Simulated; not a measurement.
According to the unnamed program at the PBEsol level (PAW), Sc in the hcp (Mg type) structure (P6_3/mmc) relaxes to a = 3.277 Å, c = 5.082 Å. Sc has 12 nearest neighbours from 3.17 Å (anticuboctahedral).

Electronic character: metallic (no gap).

Measured, for comparison: V (Å³/atom) 24.77 [static lattice; 0 K; as given in K. Lejaeghere, V. Van Speybroeck, G. Van Oost et al., Critical reviews in solid state and materials sciences (2013), arXiv:1204.2733] against 23.63. The calculation is for a static lattice.

Symmetry was held in the PBEsol relaxation. The run is not spin-polarised. Axis ratios of metals converge slowly with the k-mesh, so a and c are less sure than the volume.

Potentials: the earlier of the program's two PAW sets. The files were generated under PBE; for other functionals the program regenerates the frozen cores, and for LDA and PBEsol the local potential too.
